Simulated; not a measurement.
# Property card for Si$_{3}$Ru$_{2}$

Si3Ru2:
```cif
data_Ru16Si24
_chemical_formula_sum 'Si24 Ru16'
_space_group_name_H-M_alt 'Pbcn'
_space_group_IT_number 60
_space_group_name_Hall '-P 2n 2ab'
_cell_length_a 11.13054
_cell_length_b 9.00456
_cell_length_c 5.56682
_cell_angle_alpha 90.000
_cell_angle_beta 90.000
_cell_angle_gamma 90.000
loop_
_atom_site_label
_atom_site_type_symbol
_atom_site_symmetry_multiplicity
_atom_site_Wyckoff_symbol
_atom_site_fract_x
_atom_site_fract_y
_atom_site_fract_z
_atom_site_occupancy
Si1 Si 8 d 0.13084 0.39365 0.10457 1
Si2 Si 8 d 0.18005 0.06313 0.91216 1
Si3 Si 8 d 0.42653 0.29278 0.05579 1
Ru1 Ru 4 c 0.00000 0.57507 0.25000 1
Ru2 Ru 4 c 0.00000 0.04065 0.25000 1
Ru3 Ru 8 d 0.24589 0.18742 0.26294 1
```

Space group Pbcn (No. 60); conventional cell a = 11.131 Å, b = 9.005 Å, c = 5.567 Å, α = β = γ = 90.00°.

Method: PBE (plane waves, PAW). Structure relaxed to zero pressure with the same functional. Other levels are named where they apply.

**Cell and energy**

- Volume per atom: 13.95 Å³
- Density: 6.82 g/cm³
- Formation energy from the elements (no fitted shifts): -0.62 eV/atom

**Electronic structure**

* **Band gap**: 0.55 eV (direct)
* **Valence-band maximum**: at Γ
* **Conduction-band minimum**: at Γ

Measured values beside these (the calculation is for a static lattice, so differences also hold thermal and zero-point effects unless the basis says static lattice):

```tsv
quantity	measured	PBE	basis and source
ΔH_f (eV/atom)	-0.63	-0.62	room temperature; 298 K; as given in Amanda Wang, Ryan Kingsbury, Matthew McDermott et al., Scientific Reports (2021), doi:10.1038/s41598-021-94550-5
```

The first step of the workflow began from a Materials Project structure, measured or hypothetical; the Crystallography Open Database files this formula in space group No. 60, but the cells were not matched. Whether it is the stable phase at ambient conditions was not checked. Symmetry was held in the PBE relaxation; its stability against distortions is not shown here. The run is not spin-polarised. The references are the lowest solids computed at this level, not always the standard phases. Scalar-relativistic: spin–orbit coupling is off unless named, which matters more the heavier the elements.

Potentials: the later of the program's two PAW sets.
